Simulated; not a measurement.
Results of PBE0 (plane waves, PAW) for chalcopyrite AgAlS2.

Settings: plane-wave cutoff 460 eV, 6×6×6 k mesh, Fermi–Dirac smearing 0.01 eV, no spin polarisation, scalar-relativistic PAW data made under PBE.

Cell (relaxed with PBEsol):

```
AgAlS2
1.0
   -2.81355     2.81355     5.22414
    2.81355    -2.81355     5.22414
    2.81355     2.81355    -5.22414
Al Ag S
2 2 4
Direct
  0.50000   0.50000   0.00000
  0.25000   0.75000   0.50000
  0.75000   0.25000   0.50000
  0.00000   0.00000   0.00000
  0.87500   0.83772   0.46272
  0.16228   0.62500   0.03728
  0.37500   0.41228   0.53728
  0.58772   0.12500   0.96272
```

### Question
Give the computed band gap.

### Answer

- band gap = 3.80 eV (on the SCF k mesh)

Measured, for comparison: band gap 3.6 eV (temperature not stated, not corrected to a static lattice, direct or pseudo-direct at Γ; as tabulated in Ghosh et al. (2024), arXiv:2401.16805).

Note: cell and atoms aren't relaxed at this level (largest force component 0.44 eV/Å, pressure 1.9 GPa).

Spin–orbit coupling is not included.

The computed numbers hold no vibrational or temperature effects.

The program is a first-principles code.
